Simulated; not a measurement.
# CH4OS2: single points with varied inputs

Aim: run CH4OS2 under a spread of inputs, and see what each costs and gives.

Method: the settings change from run to run; program: unnamed code, Gaussian basis.

**1. The molecule**

An earlier PBE0-D4 in a triple-zeta def2 set relaxation fixed the geometry.

SMILES `OC(S)S`, 8 atoms, charge 0, spin multiplicity 1.

Atoms are counted from 1 here; the program's logs count them from 0.

Bond lengths: O1–C2 1.384 Å, O1–H5 0.964 Å, C2–S3 1.830 Å, C2–S4 1.818 Å, C2–H6 1.090 Å, S3–H7 1.341 Å, S4–H8 1.344 Å. Angles: C2–O1–H5 108.7°, O1–C2–S3 108.1°, O1–C2–S4 115.2°, O1–C2–H6 106.1°, S3–C2–S4 112.8°, S3–C2–H6 109.5°, S4–C2–H6 104.7°, C2–S3–H7 96.8°, C2–S4–H8 95.7°.

**2. r2SCAN/x2c-TZVPPall**

This run has density fitting with def2-universal-jkfit, a point charge of 1.00 e beside it, rVV10 dispersion.

File in.yaml:

```yaml
crystal:
  periodic: [false, false, false]
  atoms:
    - {symbol: O, position_ang: [-0.507371, 1.273920, -0.838942]}
    - {symbol: C, position_ang: [0.177087, 0.515278, 0.095065]}
    - {symbol: S, position_ang: [1.257300, -0.656113, -0.805836]}
    - {symbol: S, position_ang: [-0.863114, -0.300604, 1.342323]}
    - {symbol: H, position_ang: [-1.109374, 0.698494, -1.323933]}
    - {symbol: H, position_ang: [0.791674, 1.215364, 0.661268]}
    - {symbol: H, position_ang: [1.536675, -1.449160, 0.239371]}
    - {symbol: H, position_ang: [-1.190577, -1.354379, 0.574985]}
basis:
  gaussian: {orbitals: x2c-TZVPPall, fitting: {mean_field: def2-universal-jkfit}, point_charges: [{charge: 1.00, position_ang: [5.998, -0.376, 0.754]}]}
hamiltonian: {xc: {name: r2SCAN}, dispersion: rvv10}
```

Started as:

```bash
dft run in.yaml --threads 2 --pin off --events-out ev --progress --plain --max-ram 4352MiB
```

What it wrote:

```text
Functional definition: r2SCAN+rVV10
  name "r2SCAN+rVV10"
  cite "Furness, Kaplan, Ning, Perdew & Sun, J. Phys. Chem. Lett. 11, 8208 (2020) doi:10.1021/acs.jpclett.0c02405"
  cite "Furness, Kaplan, Ning, Perdew & Sun, J. Phys. Chem. Lett. 11, 9248 (2020) doi:10.1021/acs.jpclett.0c03077"
  cite "Vydrov & Van Voorhis, J. Chem. Phys. 133, 244103 (2010) doi:10.1063/1.3521275"
  cite "Sabatini, Gorni & de Gironcoli, Phys. Rev. B 87, 041108(R) (2013) doi:10.1103/PhysRevB.87.041108"
  cite "Ning et al., Phys. Rev. B 106, 075422 (2022) doi:10.1103/PhysRevB.106.075422"
  parent "r2scan"
  parameter k0 = 0.174
  parameter k1 = 0.065
  parameter a1 = 4.9479
  exchange = r2scan_x(k0 = k0, k1 = k1, a1 = a1)
  correlation = r2scan_c + rvv10(11.95, 0.0093)
480 factors; integrals over basis functions are off by at most 1.3e0 eV
mean field evaluation 1: about -24872.5882 eV, gradient 5.2e1 eV
mean field evaluation 2: about -24857.5331 eV, gradient 9.9e1 eV
mean field evaluation 4: about -24877.6301 eV, gradient 4.8e0 eV
mean field evaluation 8: about -24877.6751 eV, gradient 2.4e-1 eV
mean field evaluation 16: about -24877.6752 eV, gradient 6.4e-5 eV
mean field -24877.67519739 eV, -914.2377008102 hartree, gradient 6.4e-5 eV, S^2 0.000000; 0 other end points of the search recorded, 0 dependent functions left out
reference -24877.67520668 eV, -914.2377011514 hartree; 25, 25 occupied and 177, 177 virtual orbitals, 480 factors
Total energy: -24877.67520668 eV, -914.2377011514 hartree
Relativity: scalar
```

It took 5 s on 2 threads of Arm Neoverse V2, shared host.

**3. PBE0/def2-SVPD**

This run has charge -1, multiplicity 2, a point charge of 1.00 e beside it, D3(BJ) dispersion.

Changes to in.yaml since step 2:

```diff
@@ -12,3 +12,6 @@
 basis:
-  gaussian: {orbitals: x2c-TZVPPall, fitting: {mean_field: def2-universal-jkfit}, point_charges: [{charge: 1.00, position_ang: [5.998, -0.376, 0.754]}]}
-hamiltonian: {xc: {name: r2SCAN}, dispersion: rvv10}
+  gaussian: {orbitals: def2-SVPD, point_charges: [{charge: 1.00, position_ang: [5.417, -0.300, -0.317]}]}
+total_charge: -1
+magnetization: {spin_polarized: true, initial_magnetization: 1}
+hamiltonian: {xc: {name: PBE0}, dispersion: d3bj}
+output: {forces: true}
```

Same command.

What it wrote:

```text
Functional definition: PBE0
  name "PBE0"
  cite "Adamo & Barone, J. Chem. Phys. 110, 6158 (1999) doi:10.1063/1.478522"
  cite "Perdew, Burke & Ernzerhof, Phys. Rev. Lett. 77, 3865 (1996) doi:10.1103/PhysRevLett.77.3865"
  parent pbe
  parameter a = 0.25
  parameter kappa = 0.804
  parameter beta = 0.06672455060314922
  exchange = (1 - a)*pbe_x(kappa = kappa, mu = beta*pi^2/3) + a*exact_x
  correlation = pbe_c(beta = beta)
1160 factors; their error is unknown
mean field evaluation 1: about -24801.5958 eV, gradient 1.9e1 eV
mean field evaluation 2: about -24800.2434 eV, gradient 2.7e1 eV
mean field evaluation 4: about -24803.5937 eV, gradient 1.1e0 eV
mean field evaluation 8: about -24803.6008 eV, gradient 4.6e-2 eV
mean field evaluation 16: about -24803.7596 eV, gradient 5.1e-4 eV
mean field -24803.75960746 eV, -911.5213529819 hartree, gradient 2.7e-5 eV, S^2 0.750339; 0 other end points of the search recorded, 0 dependent functions left out
the calculation of the forces begins
reference -24803.75964390 eV, -911.5213543213 hartree; 26, 25 occupied and 103, 104 virtual orbitals, 1160 factors
Total energy: -24803.93064023 eV, -911.5276383203 hartree
Atom 0 at    -0.507371     1.273920    -0.838942 Å, force    -0.136057    -0.015726     0.092059 eV/Å
Atom 1 at     0.177087     0.515278     0.095065 Å, force     0.100888    -0.232718    -0.382490 eV/Å
Atom 2 at     1.257300    -0.656113    -0.805836 Å, force     1.672513     0.417074     0.598835 eV/Å
Atom 3 at    -0.863114    -0.300604     1.342323 Å, force    -0.160627     0.070545     0.194869 eV/Å
Atom 4 at    -1.109374     0.698494    -1.323933 Å, force     0.055903    -0.070767    -0.105273 eV/Å
Atom 5 at     0.791674     1.215364     0.661268 Å, force     0.208849     0.187499     0.157612 eV/Å
Atom 6 at     1.536675    -1.449160     0.239371 Å, force     0.196081     0.097378     0.030078 eV/Å
Atom 7 at    -1.190577    -1.354379     0.574985 Å, force    -0.005788    -0.162581    -0.256530 eV/Å
Dipole moment:    -3.254054     0.505295     0.738898 e Å
```

Run time: 5.5 s. Hardware: 2 threads of Arm Neoverse V2, shared host; peak memory 0.42 GiB.

Largest force 1.825 eV/Å, ⟨S²⟩ 0.750.

**4. B3LYP/def2-mTZVP**

Set apart from the defaults: multiplicity 3, D3(BJ) dispersion, the search for lower states set to light.

Changes to in.yaml since step 3:

```diff
@@ -12,6 +12,6 @@
 basis:
-  gaussian: {orbitals: def2-SVPD, point_charges: [{charge: 1.00, position_ang: [5.417, -0.300, -0.317]}]}
-total_charge: -1
-magnetization: {spin_polarized: true, initial_magnetization: 1}
-hamiltonian: {xc: {name: PBE0}, dispersion: d3bj}
+  gaussian: {orbitals: def2-mTZVP}
+magnetization: {spin_polarized: true, initial_magnetization: 2}
+hamiltonian: {xc: {name: B3LYP}, dispersion: d3bj}
+scf: {lower_state_search: light}
 output: {forces: true}
```

Launched as before.

What it wrote:

```text
Functional definition: B3LYP
  name "B3LYP"
  cite "Stephens, Devlin, Chabalowski & Frisch, J. Phys. Chem. 98, 11623 (1994) doi:10.1021/j100096a001"
  cite "Becke, Phys. Rev. A 38, 3098 (1988) doi:10.1103/PhysRevA.38.3098"
  cite "Lee, Yang & Parr, Phys. Rev. B 37, 785 (1988) doi:10.1103/PhysRevB.37.785"
  cite "Vosko, Wilk & Nusair, Can. J. Phys. 58, 1200 (1980) doi:10.1139/p80-159"
  parameter a0 = 0.2
  parameter ax = 0.72
  parameter ac = 0.81
  exchange = (1 - a0 - ax)*slater_x + ax*b88_x + a0*exact_x
  correlation = (1 - ac)*vwn_rpa_c + ac*lyp_c
918 factors; integrals over basis functions are off by at most 9.8e-4 eV
mean field evaluation 1: about -24811.5347 eV, gradient 3.8e1 eV
mean field evaluation 2: about -24783.6877 eV, gradient 8.3e1 eV
mean field evaluation 4: about -24816.5609 eV, gradient 8.3e0 eV
mean field evaluation 8: about -24816.9761 eV, gradient 4.5e-1 eV
mean field evaluation 16: about -24816.9915 eV, gradient 1.4e-2 eV
mean field evaluation 32: about -24816.9915 eV, gradient 9.7e-6 eV
mean field -24816.99152329 eV, -912.0076169199 hartree, gradient 6.4e-6 eV, S^2 2.006156; 5 other end points of the search recorded, 0 dependent functions left out
the calculation of the forces begins
reference -24816.99176527 eV, -912.0076258125 hartree; 26, 24 occupied and 73, 75 virtual orbitals, 918 factors
Total energy: -24817.34749147 eV, -912.0206985094 hartree
Atom 0 at    -0.507371     1.273920    -0.838942 Å, force     0.211829     0.409430     0.096859 eV/Å
Atom 1 at     0.177087     0.515278     0.095065 Å, force    -0.532246     1.918261     0.616198 eV/Å
Atom 2 at     1.257300    -0.656113    -0.805836 Å, force     1.195239    -1.063257    -3.418613 eV/Å
Atom 3 at    -0.863114    -0.300604     1.342323 Å, force    -0.713800     0.179116     2.088261 eV/Å
Atom 4 at    -1.109374     0.698494    -1.323933 Å, force    -0.308529    -0.332209    -0.352193 eV/Å
Atom 5 at     0.791674     1.215364     0.661268 Å, force     0.115949    -0.148880     0.187932 eV/Å
Atom 6 at     1.536675    -1.449160     0.239371 Å, force     0.100997    -0.270618     1.742204 eV/Å
Atom 7 at    -1.190577    -1.354379     0.574985 Å, force    -0.069438    -0.691843    -0.960647 eV/Å
Dipole moment:     0.028837    -0.195378    -0.032242 e Å
```

Run time: 5.5 s. Hardware: 2 threads of Arm Neoverse V2, shared host; peak memory 0.27 GiB.

Largest force 3.774 eV/Å, dipole 0.96 D, ⟨S²⟩ 2.006.

**5. wB97/6-31++G****

Changes to in.yaml since step 4:

```diff
@@ -12,6 +12,3 @@
 basis:
-  gaussian: {orbitals: def2-mTZVP}
-magnetization: {spin_polarized: true, initial_magnetization: 2}
-hamiltonian: {xc: {name: B3LYP}, dispersion: d3bj}
-scf: {lower_state_search: light}
-output: {forces: true}
+  gaussian: {orbitals: "6-31++G**"}
+hamiltonian: {xc: {name: wB97}}
```

Launched as before.

What it wrote:

```text
Functional definition: wB97
  name "wB97"
  cite "Chai & Head-Gordon, J. Chem. Phys. 128, 084106 (2008) doi:10.1063/1.2834918"
  cite "Becke, J. Chem. Phys. 107, 8554 (1997) doi:10.1063/1.475007"
  parameter omega = 0.4/bohr
  parameter cx1 = 1.13116
  parameter cx2 = -2.74915
  parameter cx3 = 12.0900
  parameter cx4 = -5.71642
  parameter css1 = -2.55352
  parameter css2 = 11.8926
  parameter css3 = -26.9452
  parameter css4 = 17.0927
  parameter cos1 = 3.99051
  parameter cos2 = -17.0066
  parameter cos3 = 1.07292
  parameter cos4 = 8.88211
  # The coefficients of nought are those of the uniform gas.
  exchange = spin_sum(e_x_unif_sr(omega)*poly(b97_u_x, 1, cx1, cx2, cx3, cx4)) + exact_x_lr(omega)
  correlation = spin_sum(e_c_pw_same_spin*poly(b97_u_same, 1, css1, css2, css3, css4))
      + integral(e_c_pw_opposite_spin*poly(b97_u_opposite, 1, cos1, cos2, cos3, cos4))
1090 factors; their error is unknown
366 factors; integrals over basis functions are off by at most 3.4e-5 eV
mean field evaluation 1: about -24814.9901 eV, gradient 3.9e1 eV
mean field evaluation 2: about -24815.3102 eV, gradient 4.1e1 eV
mean field evaluation 4: about -24818.0702 eV, gradient 8.6e-1 eV
mean field evaluation 8: about -24818.0128 eV, gradient 2.8e-1 eV
mean field evaluation 16: about -24818.0130 eV, gradient 3.3e-5 eV
mean field -24818.01298082 eV, -912.0451547916 hartree, gradient 1.6e-5 eV, S^2 0.000000; 0 other end points of the search recorded, 0 dependent functions left out
reference -24818.01296305 eV, -912.0451541387 hartree; 25, 25 occupied and 83, 83 virtual orbitals, 1090 factors
Total energy: -24818.01296305 eV, -912.0451541387 hartree
```

Run time: 3.7 s. Hardware: 2 threads of Arm Neoverse V2, shared host.

**6. CAM-B3LYP/STO-3G**

This run has unrestricted orbitals, coordinates scaled by 0.96, a point charge of 2.00 e beside it, relativity set to scalar.

File in.yaml:

```yaml
crystal:
  periodic: [false, false, false]
  atoms:
    - {symbol: O, position_ang: [-0.487076, 1.222963, -0.805385]}
    - {symbol: C, position_ang: [0.170004, 0.494666, 0.091262]}
    - {symbol: S, position_ang: [1.207008, -0.629868, -0.773602]}
    - {symbol: S, position_ang: [-0.828590, -0.288580, 1.288630]}
    - {symbol: H, position_ang: [-1.064999, 0.670554, -1.270976]}
    - {symbol: H, position_ang: [0.760007, 1.166750, 0.634818]}
    - {symbol: H, position_ang: [1.475208, -1.391193, 0.229796]}
    - {symbol: H, position_ang: [-1.142954, -1.300204, 0.551985]}
basis:
  gaussian: {orbitals: STO-3G, point_charges: [{charge: 2.00, position_ang: [4.681, -0.068, -0.309]}]}
magnetization: {spin_polarized: true, initial_magnetization: 0}
hamiltonian: {xc: {name: CAM-B3LYP}, pseudopotentials: {relativity: scalar}}
```

Launched as before.

What it wrote:

```text
Functional definition: CAM-B3LYP
  name "CAM-B3LYP"
  cite "Yanai, Tew & Handy, Chem. Phys. Lett. 393, 51 (2004) doi:10.1016/j.cplett.2004.06.011"
  cite "Iikura, Tsuneda, Yanai & Hirao, J. Chem. Phys. 115, 3540 (2001) doi:10.1063/1.1383587"
  cite "Becke, Phys. Rev. A 38, 3098 (1988) doi:10.1103/PhysRevA.38.3098"
  cite "Lee, Yang & Parr, Phys. Rev. B 37, 785 (1988) doi:10.1103/PhysRevB.37.785"
  cite "Vosko, Wilk & Nusair, Can. J. Phys. 58, 1200 (1980) doi:10.1139/p80-159"
  parameter alpha = 0.19
  parameter beta = 0.46
  parameter omega = 0.33/bohr
  parameter ac = 0.81
  # Exact exchange under (alpha + beta erf(omega r))/r, Becke's under what is left of 1/r.
  exchange = (1 - alpha - beta)*b88_x + beta*b88_x_sr(omega) + alpha*exact_x + beta*exact_x_lr(omega)
  correlation = (1 - ac)*vwn5_c + ac*lyp_c
400 factors; integrals over basis functions are off by at most 3.7e-5 eV
164 factors; integrals over basis functions are off by at most 2.6e-6 eV
mean field evaluation 1: about -24579.0712 eV, gradient 1.7e1 eV
mean field evaluation 2: about -24580.0463 eV, gradient 1.3e1 eV
mean field evaluation 4: about -24580.9555 eV, gradient 1.5e-1 eV
mean field evaluation 8: about -24580.9579 eV, gradient 9.5e-4 eV
mean field -24580.95794871 eV, -903.3335430436 hartree, gradient 3.3e-5 eV, S^2 0.000000; 0 other end points of the search recorded, 0 dependent functions left out
reference -24580.95802632 eV, -903.3335458956 hartree; 25, 25 occupied and 7, 7 virtual orbitals, 400 factors
Total energy: -24580.95802632 eV, -903.3335458956 hartree
Relativity: scalar
```

It took 0.8 s on 2 threads of Arm Neoverse V2, shared host.

⟨S²⟩ 0.000.

(Continued in part 2 of 2.)
